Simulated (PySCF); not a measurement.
B3LYP has the VWN-RPA correlation part, as in Gaussian. 

Calculation: PySCF with B3LYP-D3(BJ)/def2-TZVP // PBE0-D4/def2-TZVP.

```python
import json, numpy as np
from pyscf import gto, dft
from fastk import lowrank_exchange
atoms = """
Cl    -1.046552    -1.303474    -0.446002
C      0.001354    -0.002266     0.104525
Cl    -0.621946     1.566774    -0.389373
Cl     1.651722    -0.235297    -0.457888
H      0.015422    -0.025737     1.188738
"""
def scf(charge, spin, dm0=None):
    mol = gto.M(atom=atoms, basis='def2-tzvp', ecp={}, charge=charge, spin=spin, verbose=4, max_memory=4172)
    mf = dft.KS(mol, xc='b3lyp').density_fit(auxbasis="def2-universal-jkfit")
    mf.disp = 'd3bj'
    mf.grids.level = 3
    mf.conv_tol = 1e-8
    mf.max_cycle = 60
    mf.kernel(dm0)
    if not mf.converged:
        mf = mf.newton().run(mf.mo_coeff, mf.mo_occ).undo_soscf()
    return mf
mf = scf(0, 0)
lowrank_exchange(mf)  # same exchange matrices as the stock routine, built faster for response steps
e, occ = np.ravel(mf.mo_energy), np.ravel(mf.mo_occ)
ev = 27.211386245988
occupied, empty = np.sort(e[occ > 0]) * ev, np.sort(e[occ == 0]) * ev
print("highest occupied levels (eV):", np.round(occupied[-6:], 3))
print("lowest empty levels (eV):", np.round(empty[:6], 3))
res = dict(converged=bool(mf.converged), energy=mf.e_tot, dispersion=float(mf.get_dispersion()) if mf.do_disp() else 0.0, nlc=bool(mf.do_nlc()), nao=mf.mol.nao, cycles=mf.cycles,
           occupied=occupied[-8:].tolist(), empty=empty[:8].tolist(), dipole=mf.dip_moment().tolist(), s2=float(mf.spin_square()[0]),
           mulliken=mf.mulliken_pop(verbose=3)[1].tolist(), meta_lowdin=mf.mulliken_meta(verbose=3)[1].tolist())
mf.grids = dft.gen_grid.Grids(mf.mol).set(level=1).build()  # coarser grid for the response steps
for singlet, n in ((True, 6), (False, 3)):
    td = mf.TDA(); td.singlet = singlet; td.nstates = n; td.conv_tol = 1e-4; td.kernel(); td.analyze(verbose=3)
    res["singlets" if singlet else "triplets"] = dict(e=(td.e * ev).tolist(), converged=np.ravel(td.converged).tolist(), f=td.oscillator_strength().tolist() if singlet else None)
dm = mf.make_rdm1()
res["vertical"] = []
for charge, spin in [(1, 1)]:
    ion = scf(charge, spin, np.array([dm / 2, dm / 2]) if dm.ndim == 2 else dm.sum(0))
    res["vertical"].append(dict(charge=charge, spin=spin, energy=ion.e_tot, converged=bool(ion.converged), s2=float(ion.spin_square()[0]), homo=float(np.ravel(ion.mo_energy)[np.ravel(ion.mo_occ) > 0].max() * ev)))
json.dump(res, open("result.json", "w"))
```

Output (fastk is a local helper that only speeds up exchange builds; the second block of atomic charges is the meta-Löwdin one):

```
nuclear repulsion = 264.654533925503
number of shells = 54
number of NR pGTOs = 243
number of NR cGTOs = 148
basis = def2-tzvp
ecp = {}

******** <class 'pyscf.df.df_jk.DFRKS'> ********
method = DFRKS
initial guess = minao
damping factor = 0
level_shift factor = 0
DIIS = <class 'pyscf.scf.diis.CDIIS'>
diis_start_cycle = 1
diis_space = 8
diis_damp = 0
SCF conv_tol = 1e-08
SCF conv_tol_grad = None
SCF max_cycles = 60
direct_scf = False
XC library pyscf.dft.libxc version 7.1.2
    S. Lehtola, C. Steigemann, M. J. T. Oliveira, and M. A. L. Marques,  SoftwareX 7, 1–5 (2018)
XC functionals = b3lyp
    P. J. Stephens, F. J. Devlin, C. F. Chabalowski, and M. J. Frisch,  J. Phys. Chem. 98, 11623 (1994)
radial grids:
    Treutler-Ahlrichs [JCP 102, 346 (1995); DOI:10.1063/1.469408] (M4) radial grids

becke partition: Becke, JCP 88, 2547 (1988); DOI:10.1063/1.454033
grids dens level: 3
symmetrized grids: False
small_rho_cutoff = 0
Initial guess from minao.
tot grids = 80568
******** <class 'pyscf.df.df.DF'> ********
auxbasis = def2-universal-jkfit
Calc dispersion correction with DFTD3.
Parameters: xc=b3lyp, version=d3bj, atm=False
init E= -1419.8007149804
  HOMO = -0.331576119303844  LUMO = -0.0628688803899706  gap/eV = 7.31190
cycle= 1 E= -1419.35142438895  delta_E= 0.449  |g|= 0.453  |ddm|= 1.81
  HOMO = -0.303288978462626  LUMO = -0.0739291433685416  gap/eV = 6.24120
cycle= 2 E= -1419.22727698938  delta_E= 0.124  |g|= 0.89  |ddm|= 0.781
  HOMO = -0.306475644176111  LUMO = -0.0338657802540006  gap/eV = 7.41809
cycle= 3 E= -1419.40184820576  delta_E= -0.175  |g|= 0.0442  |ddm|= 0.487
  HOMO = -0.317635262356431  LUMO = -0.0412035615463076  gap/eV = 7.52209
cycle= 4 E= -1419.40217014796  delta_E= -0.000322  |g|= 0.0274  |ddm|= 0.0657
  HOMO = -0.314595235597305  LUMO = -0.0379379725043805  gap/eV = 7.52823
cycle= 5 E= -1419.40232635505  delta_E= -0.000156  |g|= 0.00207  |ddm|= 0.022
  HOMO = -0.314522506476829  LUMO = -0.0378014194640386  gap/eV = 7.52996
cycle= 6 E= -1419.40232705693  delta_E= -7.02e-07  |g|= 0.00122  |ddm|= 0.00236
  HOMO = -0.314546869825635  LUMO = -0.0378104837614508  gap/eV = 7.53038
cycle= 7 E= -1419.40232741403  delta_E= -3.57e-07  |g|= 8.54e-05  |ddm|= 0.000779
  HOMO = -0.314558967453204  LUMO = -0.0378248356520032  gap/eV = 7.53032
cycle= 8 E= -1419.40232741618  delta_E= -2.16e-09  |g|= 3.17e-05  |ddm|= 0.000136
  HOMO = -0.314557338485642  LUMO = -0.0378221737483031  gap/eV = 7.53035
Extra cycle  E= -1419.40232741627  delta_E= -8.46e-11  |g|= 2.59e-05  |ddm|= 4.19e-05
converged SCF energy = -1419.40232741627
highest occupied levels (eV): [-9.863 -9.863 -9.077 -9.077 -8.974 -8.56 ]
lowest empty levels (eV): [-1.029  0.242  0.242  1.13   4.063  4.576]
Calc dispersion correction with DFTD3.
Parameters: xc=b3lyp, version=d3bj, atm=False
Dipole moment(X, Y, Z, Debye):  0.01393, -0.02328,  1.07475
 ** Mulliken atomic charges  **
charge of    0Cl =     -0.05936
charge of    1C =      0.01874
charge of    2Cl =     -0.05939
charge of    3Cl =     -0.05939
charge of    4H =      0.15940
 ** Mulliken atomic charges  **
charge of    0Cl =     -0.04125
charge of    1C =     -0.04188
charge of    2Cl =     -0.04125
charge of    3Cl =     -0.04125
charge of    4H =      0.16563
tot grids = 26600

******** <class 'pyscf.tdscf.rks.TDA'> for <class 'pyscf.df.df_jk.DFRKS'> ********
nstates = 6 singlet
deg_eia_thresh = 1.000e-03
wfnsym = None
conv_tol = 0.0001
eigh lindep = 1e-12
eigh level_shift = 0
eigh max_cycle = 100

Excitation energies (eV)
[6.29587967 6.72851377 6.90833535 6.90835876 7.56079951 7.56084949]

** Singlet excitation energies and oscillator strengths **
Excited State   1:      6.29588 eV    196.93 nm  f=0.0000
Excited State   2:      6.72851 eV    184.27 nm  f=0.0001
Excited State   3:      6.90834 eV    179.47 nm  f=0.0157
Excited State   4:      6.90836 eV    179.47 nm  f=0.0157
Excited State   5:      7.56080 eV    163.98 nm  f=0.0103
Excited State   6:      7.56085 eV    163.98 nm  f=0.0103

******** <class 'pyscf.tdscf.rks.TDA'> for <class 'pyscf.df.df_jk.DFRKS'> ********
nstates = 3 triplet
deg_eia_thresh = 1.000e-03
wfnsym = None
conv_tol = 0.0001
eigh lindep = 1e-12
eigh level_shift = 0
eigh max_cycle = 100

Excitation energies (eV)
[5.72086511 6.12686771 6.13059694]

** Triplet excitation energies and oscillator strengths **
Excited State   1:      5.72087 eV    216.72 nm  f=0.0000
Excited State   2:      6.12687 eV    202.36 nm  f=0.0000
Excited State   3:      6.13060 eV    202.24 nm  f=0.0000

nuclear repulsion = 264.654533925503
number of shells = 54
number of NR pGTOs = 243
number of NR cGTOs = 148
basis = def2-tzvp
ecp = {}

******** <class 'pyscf.df.df_jk.DFUKS'> ********
method = DFUKS
initial guess = minao
damping factor = 0
level_shift factor = 0
DIIS = <class 'pyscf.scf.diis.CDIIS'>
diis_start_cycle = 1
diis_space = 8
diis_damp = 0
SCF conv_tol = 1e-08
SCF conv_tol_grad = None
SCF max_cycles = 60
direct_scf = False
number electrons alpha = 29  beta = 28
XC library pyscf.dft.libxc version 7.1.2
    S. Lehtola, C. Steigemann, M. J. T. Oliveira, and M. A. L. Marques,  SoftwareX 7, 1–5 (2018)
XC functionals = b3lyp
    P. J. Stephens, F. J. Devlin, C. F. Chabalowski, and M. J. Frisch,  J. Phys. Chem. 98, 11623 (1994)
radial grids:
    Treutler-Ahlrichs [JCP 102, 346 (1995); DOI:10.1063/1.469408] (M4) radial grids

becke partition: Becke, JCP 88, 2547 (1988); DOI:10.1063/1.454033
grids dens level: 3
symmetrized grids: False
small_rho_cutoff = 0
tot grids = 80568
******** <class 'pyscf.df.df.DF'> ********
auxbasis = def2-universal-jkfit
Calc dispersion correction with DFTD3.
Parameters: xc=b3lyp, version=d3bj, atm=False
init E= -1419.40232741627
  alpha nocc = 29  HOMO = -0.314557891184491  LUMO = -0.0378219512841653
  beta  nocc = 28  HOMO = -0.329782939788543  LUMO = -0.314557891184491

WARN: HOMO -0.314557891184491 >= LUMO -0.314557891184491

cycle= 1 E= -1418.97608218982  delta_E= 0.426  |g|= 0.19  |ddm|= 0.633
  alpha nocc = 29  HOMO = -0.599926656189441  LUMO = -0.304526110753333
  beta  nocc = 28  HOMO = -0.594913481537619  LUMO = -0.538739538689981
  HOMO = -0.594913481538  LUMO = -0.53873953869  gap/eV = 1.52857
cycle= 2 E= -1418.98853859254  delta_E= -0.0125  |g|= 0.162  |ddm|= 0.422
  alpha nocc = 29  HOMO = -0.567476834977262  LUMO = -0.267552175181581
  beta  nocc = 28  HOMO = -0.562535601025129  LUMO = -0.499482358063215
  HOMO = -0.562535601025  LUMO = -0.499482358063  gap/eV = 1.71577
cycle= 3 E= -1418.99864531081  delta_E= -0.0101  |g|= 0.0272  |ddm|= 0.143
  alpha nocc = 29  HOMO = -0.565340608487859  LUMO = -0.267677964761809
  beta  nocc = 28  HOMO = -0.560491271279595  LUMO = -0.494447863154768
  HOMO = -0.56049127128  LUMO = -0.494447863155  gap/eV = 1.79713
cycle= 4 E= -1418.99870078165  delta_E= -5.55e-05  |g|= 0.025  |ddm|= 0.0312
  alpha nocc = 29  HOMO = -0.563353498161614  LUMO = -0.264507403319211
  beta  nocc = 28  HOMO = -0.558568567821127  LUMO = -0.492694435130019
  HOMO = -0.558568567821  LUMO = -0.49269443513  gap/eV = 1.79253
cycle= 5 E= -1418.99899136731  delta_E= -0.000291  |g|= 0.00344  |ddm|= 0.0155
  alpha nocc = 29  HOMO = -0.563568484237841  LUMO = -0.264898168972262
  beta  nocc = 28  HOMO = -0.558803811202131  LUMO = -0.492514806434777
  HOMO = -0.558803811202  LUMO = -0.492514806435  gap/eV = 1.80382
cycle= 6 E= -1418.99899693418  delta_E= -5.57e-06  |g|= 0.0014  |ddm|= 0.00298
  alpha nocc = 29  HOMO = -0.563604911771444  LUMO = -0.264964541122843
  beta  nocc = 28  HOMO = -0.558848290933812  LUMO = -0.492515922649563
  HOMO = -0.558848290934  LUMO = -0.49251592265  gap/eV = 1.80500
cycle= 7 E= -1418.99899795402  delta_E= -1.02e-06  |g|= 0.00024  |ddm|= 0.00104
  alpha nocc = 29  HOMO = -0.563625280924155  LUMO = -0.264976913094305
  beta  nocc = 28  HOMO = -0.558868072469096  LUMO = -0.492518552948326
  HOMO = -0.558868072469  LUMO = -0.492518552948  gap/eV = 1.80546
cycle= 8 E= -1418.99899796587  delta_E= -1.19e-08  |g|= 0.000197  |ddm|= 0.000357
  alpha nocc = 29  HOMO = -0.563627135378015  LUMO = -0.26498217392481
  beta  nocc = 28  HOMO = -0.558869431886076  LUMO = -0.492518770997037
  HOMO = -0.558869431886  LUMO = -0.492518770997  gap/eV = 1.80549
cycle= 9 E= -1418.9989979811  delta_E= -1.52e-08  |g|= 0.000118  |ddm|= 0.000311
  alpha nocc = 29  HOMO = -0.563627583123282  LUMO = -0.264985217170207
  beta  nocc = 28  HOMO = -0.558869384435454  LUMO = -0.49251875181567
  HOMO = -0.558869384435  LUMO = -0.492518751816  gap/eV = 1.80549
cycle= 10 E= -1418.99899798964  delta_E= -8.54e-09  |g|= 7.37e-06  |ddm|= 0.000123
  alpha nocc = 29  HOMO = -0.56362780271982  LUMO = -0.264984580972236
  beta  nocc = 28  HOMO = -0.558869069230259  LUMO = -0.49251906082538
  HOMO = -0.55886906923  LUMO = -0.492519060825  gap/eV = 1.80548
Extra cycle  E= -1418.99899798964  delta_E= 7.73e-12  |g|= 1.07e-05  |ddm|= 1.49e-05
converged SCF energy = -1418.99899798964  <S^2> = 0.75404122  2S+1 = 2.0040372
```

Cost: very roughly 60 core-seconds.
